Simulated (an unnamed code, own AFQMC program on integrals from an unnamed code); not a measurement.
**BH (triplet): quantum Monte Carlo beside coupled cluster at distance B1–H2 = 1.194 Å, cc-pVTZ**

How near does AFQMC come to the top of the ladder for BH (triplet)?

Program: unnamed code, Gaussian basis, and an in-house AFQMC program on its integrals; all values are calculated. Level of theory: cc-pVTZ, frozen cores. These are calculated values, not measurements.

To be run: Full CI; PBE (unrestricted); r2SCAN (unrestricted); PBE0 (unrestricted); B3LYP (unrestricted); wB97M-V (unrestricted); B2PLYP (unrestricted); CCSD(T) on UHF; Full CI; Full CI (quintet); CCSDT(Q) on UHF; Phaseless AFQMC, CISD trial on UHF; Phaseless AFQMC, single-determinant trial on UHF; Free-projection AFQMC, CISD trial on UHF.

1 further run of the same task is left out (it didn't finish).

### Step 1. The system

The geometry derives from a PBE0/def2-TZVP stationary point (not a proven minimum). One bond is set to the value named and the two fragments are kept rigid.

2 atoms, charge 0, spin multiplicity 3.

Atoms are counted from 1 here; the program's logs count them from 0.

Bond lengths: B1–H2 1.194 Å.

### Step 2. Full CI

in.yaml reads:

```yaml
crystal:
  periodic: [false, false, false]
  atoms:
    - {symbol: B, position_ang: [0.000000, 0.000000, 0.000000]}
    - {symbol: H, position_ang: [0.000000, 0.000000, 1.194000]}
basis:
  gaussian: {orbitals: cc-pVTZ}
magnetization: {spin_polarized: false, initial_magnetization: 2}
correlation: {method: fci, electrons: outside_noble_gas}
```

On the command line:

```
dft run in.yaml --threads 1 --pin off --events-out ev --progress --plain --max-ram 1382MiB
```

Output:

```text
Functional definition: HF
  name "HF"
  cite "Fock, Z. Phys. 61, 126 (1930) doi:10.1007/BF01340294"
  parent pbe
  exchange = exact_x
  correlation = 0
481 factors; integrals over basis functions are off by at most 2.6e-7 eV
mean field evaluation 1: about -682.1478 eV, gradient 7.6e0 eV
mean field evaluation 2: about -682.1481 eV, gradient 7.6e0 eV
mean field evaluation 4: about -683.3887 eV, gradient 1.3e0 eV
mean field evaluation 8: about -683.4245 eV, gradient 6.5e-4 eV
mean field evaluation 16: about -683.4245 eV, gradient 5.2e-4 eV
mean field -683.42451866 eV, -25.1153878191 hartree, gradient 2.9e-6 eV, S^2 2.000000; 2 other end points of the search recorded, 0 dependent functions left out
mean field evaluation 32: about -683.4579 eV, gradient 1.7e-4 eV
1 core orbitals not correlated: weight in the atoms' cores, before any rotation towards them, 1.000 or more for the frozen orbitals, at most 0.000 for the correlated occupied ones
reference -683.42451866 eV, -25.1153878191 hartree; 3, 1 occupied and 40, 42 virtual orbitals, 481 factors
state -685.25537641 eV, -25.1826706001 hartree
Total energy: -685.25537641 eV, -25.1826706001 hartree
```

It took 1.7 s on 1 thread of Arm Neoverse V1, shared host.

From the report: 203,780 determinants, symmetry B1.

### Step 3. PBE (unrestricted)

in.yaml reads:

```yaml
crystal:
  periodic: [false, false, false]
  atoms:
    - {symbol: B, position_ang: [0.000000, 0.000000, 0.000000]}
    - {symbol: H, position_ang: [0.000000, 0.000000, 1.194000]}
basis:
  gaussian: {orbitals: cc-pVTZ}
magnetization: {spin_polarized: true, initial_magnetization: 2}
hamiltonian: {xc: {name: PBE}}
output: {orbitals: {seedname: orbitals}}
```

Launched as before.

Output:

```text
Functional definition: PBE
  name "PBE"
  cite "Perdew, Burke & Ernzerhof, Phys. Rev. Lett. 77, 3865 (1996) doi:10.1103/PhysRevLett.77.3865"
  parent pbe
  parameter kappa = 0.804
  parameter beta = 0.06672455060314922
  exchange = pbe_x(kappa = kappa, mu = beta*pi^2/3)
  correlation = pbe_c(beta = beta)
272 factors; their error is unknown
mean field evaluation 1: about -685.3024 eV, gradient 8.4e0 eV
mean field evaluation 2: about -685.6728 eV, gradient 4.5e0 eV
mean field evaluation 4: about -685.8464 eV, gradient 4.0e-2 eV
mean field evaluation 8: about -685.8392 eV, gradient 8.9e-4 eV
mean field evaluation 16: about -685.8392 eV, gradient 7.7e-2 eV
mean field -685.83920705 eV, -25.2041259804 hartree, gradient 9.8e-6 eV, S^2 2.001102; 1 other end points of the search recorded, 0 dependent functions left out
reference -685.83923667 eV, -25.2041270690 hartree; 4, 2 occupied and 40, 42 virtual orbitals, 272 factors
Total energy: -685.83923667 eV, -25.2041270690 hartree
```

Wall time 0.42 s (1 thread of Arm Neoverse V1, shared host).

From the report: ⟨S²⟩ of the determinant 2.001 (pure triplet: 2.00).

### Step 4. r2SCAN (unrestricted)

in.yaml: that of step 3 with these lines changed.

```diff
@@ -8,3 +8,2 @@
 magnetization: {spin_polarized: true, initial_magnetization: 2}
-hamiltonian: {xc: {name: PBE}}
-output: {orbitals: {seedname: orbitals}}
+hamiltonian: {xc: {name: r2SCAN}}
```

Same command.

Output:

```text
Functional definition: r2SCAN
  name "r2SCAN"
  cite "Furness, Kaplan, Ning, Perdew & Sun, J. Phys. Chem. Lett. 11, 8208 (2020) doi:10.1021/acs.jpclett.0c02405"
  cite "Furness, Kaplan, Ning, Perdew & Sun, J. Phys. Chem. Lett. 11, 9248 (2020) doi:10.1021/acs.jpclett.0c03077"
  parent r2scan
  parameter k0 = 0.174
  parameter k1 = 0.065
  parameter a1 = 4.9479
  exchange = r2scan_x(k0 = k0, k1 = k1, a1 = a1)
  correlation = r2scan_c
272 factors; their error is unknown
mean field evaluation 1: about -686.4201 eV, gradient 7.2e0 eV
mean field evaluation 2: about -686.7526 eV, gradient 2.7e0 eV
mean field evaluation 4: about -686.8138 eV, gradient 8.6e-2 eV
mean field evaluation 8: about -686.8057 eV, gradient 1.1e-3 eV
mean field evaluation 16: about -686.8056 eV, gradient 1.1e-1 eV
mean field -686.80573312 eV, -25.2396451586 hartree, gradient 1.0e-5 eV, S^2 2.002314; 1 other end points of the search recorded, 0 dependent functions left out
reference -686.80574401 eV, -25.2396455588 hartree; 4, 2 occupied and 40, 42 virtual orbitals, 272 factors
Total energy: -686.80574401 eV, -25.2396455588 hartree
```

Run time: 0.9 s. Hardware: 1 thread of Arm Neoverse V1, shared host.

From the report: ⟨S²⟩ of the determinant 2.002 (pure triplet: 2.00).

### Step 5. PBE0 (unrestricted)

in.yaml: that of step 4 with these lines changed.

```diff
@@ -8,2 +8,3 @@
 magnetization: {spin_polarized: true, initial_magnetization: 2}
-hamiltonian: {xc: {name: r2SCAN}}
+hamiltonian: {xc: {name: PBE0}}
+output: {orbitals: {seedname: orbitals}}
```

The command is unchanged.

Output:

```text
Functional definition: PBE0
  name "PBE0"
  cite "Adamo & Barone, J. Chem. Phys. 110, 6158 (1999) doi:10.1063/1.478522"
  cite "Perdew, Burke & Ernzerhof, Phys. Rev. Lett. 77, 3865 (1996) doi:10.1103/PhysRevLett.77.3865"
  parent pbe
  parameter a = 0.25
  parameter kappa = 0.804
  parameter beta = 0.06672455060314922
  exchange = (1 - a)*pbe_x(kappa = kappa, mu = beta*pi^2/3) + a*exact_x
  correlation = pbe_c(beta = beta)
272 factors; their error is unknown
mean field evaluation 1: about -685.7948 eV, gradient 6.2e0 eV
mean field evaluation 2: about -686.0870 eV, gradient 1.7e0 eV
mean field evaluation 4: about -686.1181 eV, gradient 8.3e-2 eV
mean field evaluation 8: about -686.1162 eV, gradient 1.9e-3 eV
mean field -686.11619833 eV, -25.2143052225 hartree, gradient 1.6e-5 eV, S^2 2.001320; 0 other end points of the search recorded, 0 dependent functions left out
reference -686.11622061 eV, -25.2143060411 hartree; 4, 2 occupied and 40, 42 virtual orbitals, 272 factors
Total energy: -686.11622061 eV, -25.2143060411 hartree
```

Wall time 0.3 s (1 thread of Arm Neoverse V1, shared host).

From the report: ⟨S²⟩ of the determinant 2.001 (pure triplet: 2.00).

### Step 6. B3LYP (unrestricted)

in.yaml: that of step 5 with these lines changed.

```diff
@@ -8,3 +8,2 @@
 magnetization: {spin_polarized: true, initial_magnetization: 2}
-hamiltonian: {xc: {name: PBE0}}
-output: {orbitals: {seedname: orbitals}}
+hamiltonian: {xc: {name: B3LYP}}
```

The command is unchanged.

Output:

```text
Functional definition: B3LYP
  name "B3LYP"
  cite "Stephens, Devlin, Chabalowski & Frisch, J. Phys. Chem. 98, 11623 (1994) doi:10.1021/j100096a001"
  cite "Becke, Phys. Rev. A 38, 3098 (1988) doi:10.1103/PhysRevA.38.3098"
  cite "Lee, Yang & Parr, Phys. Rev. B 37, 785 (1988) doi:10.1103/PhysRevB.37.785"
  cite "Vosko, Wilk & Nusair, Can. J. Phys. 58, 1200 (1980) doi:10.1139/p80-159"
  parameter a0 = 0.2
  parameter ax = 0.72
  parameter ac = 0.81
  exchange = (1 - a0 - ax)*slater_x + ax*b88_x + a0*exact_x
  correlation = (1 - ac)*vwn_rpa_c + ac*lyp_c
272 factors; their error is unknown
mean field evaluation 1: about -686.9412 eV, gradient 6.8e0 eV
mean field evaluation 2: about -687.2558 eV, gradient 2.4e0 eV
mean field evaluation 4: about -687.3053 eV, gradient 8.3e-2 eV
mean field evaluation 8: about -687.3020 eV, gradient 1.4e-3 eV
mean field -687.30196457 eV, -25.2578813278 hartree, gradient 9.9e-6 eV, S^2 2.001361; 0 other end points of the search recorded, 0 dependent functions left out
reference -687.30212890 eV, -25.2578873668 hartree; 4, 2 occupied and 40, 42 virtual orbitals, 272 factors
Total energy: -687.30212890 eV, -25.2578873668 hartree
```

Wall time 0.33 s (1 thread of Arm Neoverse V1, shared host).

From the report: ⟨S²⟩ of the determinant 2.001 (pure triplet: 2.00).

### Step 7. wB97M-V (unrestricted)

in.yaml: that of step 6 with these lines changed.

```diff
@@ -8,2 +8,3 @@
 magnetization: {spin_polarized: true, initial_magnetization: 2}
-hamiltonian: {xc: {name: B3LYP}}
+hamiltonian: {xc: {name: wB97M-V}}
+output: {orbitals: {seedname: orbitals}}
```

The command is unchanged.

Output, shortened:

```text
Functional definition: wB97M-V
  name "wB97M-V"
  cite "Mardirossian & Head-Gordon, J. Chem. Phys. 144, 214110 (2016) doi:10.1063/1.4952647"
  cite "Becke, J. Chem. Phys. 107, 8554 (1997) doi:10.1063/1.475007"
  cite "Vydrov & Van Voorhis, J. Chem. Phys. 133, 244103 (2010) doi:10.1063/1.3521275"
  # Of w^i u^j: cxij and so on, Table III.
[...]
  gx(w, u) = 1 - cx + cx01*u + cx10*w
  gss(w, u) = css00 + css04*u^4 + css10*w + css20*w^2 + css43*w^4*u^3
  gos(w, u) = cos00 + cos10*w + (cos20 + cos21*u)*w^2 + (cos60 + cos61*u)*w^6
[...]
      + integral(e_c_pw_mod_opposite_spin*gos(b97_w_opposite, b97_u_opposite)) + vv10(b, c)
272 factors; their error is unknown
60 factors; integrals over basis functions are off by at most 1.4e-4 eV
[...]
mean field -686.54704611 eV, -25.2301385864 hartree, gradient 2.2e-5 eV, S^2 2.000552; 0 other end points of the search recorded, 0 dependent functions left out
reference -686.54707572 eV, -25.2301396743 hartree; 4, 2 occupied and 40, 42 virtual orbitals, 272 factors
Total energy: -686.54707572 eV, -25.2301396743 hartree
```

Wall time 0.9 s (1 thread of Arm Neoverse V1, shared host).

From the report: ⟨S²⟩ of the determinant 2.001 (pure triplet: 2.00).

### Step 8. B2PLYP (unrestricted)

in.yaml: that of step 7 with these lines changed.

```diff
@@ -8,3 +8,3 @@
 magnetization: {spin_polarized: true, initial_magnetization: 2}
-hamiltonian: {xc: {name: wB97M-V}}
-output: {orbitals: {seedname: orbitals}}
+hamiltonian: {xc: {name: B2PLYP}}
+correlation: {electrons: outside_noble_gas}
```

The command is unchanged.

Output, shortened:

```text
Functional definition: B2PLYP
  name "B2PLYP"
  cite "Grimme, J. Chem. Phys. 124, 034108 (2006) doi:10.1063/1.2148954"
  cite "Becke, Phys. Rev. A 38, 3098 (1988) doi:10.1103/PhysRevA.38.3098"
  cite "Lee, Yang & Parr, Phys. Rev. B 37, 785 (1988) doi:10.1103/PhysRevB.37.785"
[...]
251 factors; integrals over basis functions are off by at most 1.3e-3 eV
[...]
mean field -685.91264708 eV, -25.2068248521 hartree, gradient 6.5e-6 eV, S^2 2.001876; 0 other end points of the search recorded, 0 dependent functions left out
1 core orbitals not correlated: weight in the atoms' cores, before any rotation towards them, 1.000 or more for the frozen orbitals, at most 0.000 for the correlated occupied ones
reference -685.91275068 eV, -25.2068286591 hartree; 3, 1 occupied and 40, 42 virtual orbitals, 251 factors
second order -1.71663763 eV of doubles, -0.00000000 eV of singles
Total energy: -686.37624284 eV, -25.2238616818 hartree
```

Run time: 0.42 s. Hardware: 1 thread of Arm Neoverse V1, shared host.

From the report: ⟨S²⟩ of the determinant 2.002 (pure triplet: 2.00).

### Step 9. CCSD(T) on UHF

in.yaml: that of step 8 with these lines changed.

```diff
@@ -8,3 +8,2 @@
 magnetization: {spin_polarized: true, initial_magnetization: 2}
-hamiltonian: {xc: {name: B2PLYP}}
-correlation: {electrons: outside_noble_gas}
+correlation: {method: ccsd_t, electrons: outside_noble_gas, hamiltonian_folder: ham}
```

The command is unchanged.

Output, shortened:

```text
Functional definition: HF
  name "HF"
  cite "Fock, Z. Phys. 61, 126 (1930) doi:10.1007/BF01340294"
  parent pbe
[...]
251 factors; integrals over basis functions are off by at most 1.3e-3 eV
[...]
mean field -683.45794219 eV, -25.1166161110 hartree, gradient 2.7e-6 eV, S^2 2.002612; 2 other end points of the search recorded, 0 dependent functions left out
1 core orbitals not correlated: weight in the atoms' cores, before any rotation towards them, 1.000 or more for the frozen orbitals, at most 0.000 for the correlated occupied ones
reference -683.45794219 eV, -25.1166161110 hartree; 3, 1 occupied and 40, 42 virtual orbitals, 251 factors
second order -1.36924826 eV of doubles, -0.00000000 eV of singles
cycle   1  -1.62306783 eV  change   -2.5e-1 eV  update   3.9e-2
[...]
cycle  10  -1.74877106 eV  change    1.2e-6 eV  update   1.3e-6
perturbative correction -0.03759789 eV, -0.0013816971 hartree
Total energy: -685.24431114 eV, -25.1822639591 hartree
```

It took 0.54 s on 1 thread of Arm Neoverse V1, shared host.

From the report: ⟨S²⟩ of the determinant 2.003 (pure triplet: 2.00); correlation -1.7864 eV; T1 0.019; largest double amplitude 0.05.

This run also writes the integrals to the folder ham.

[end of part 1 of 2]
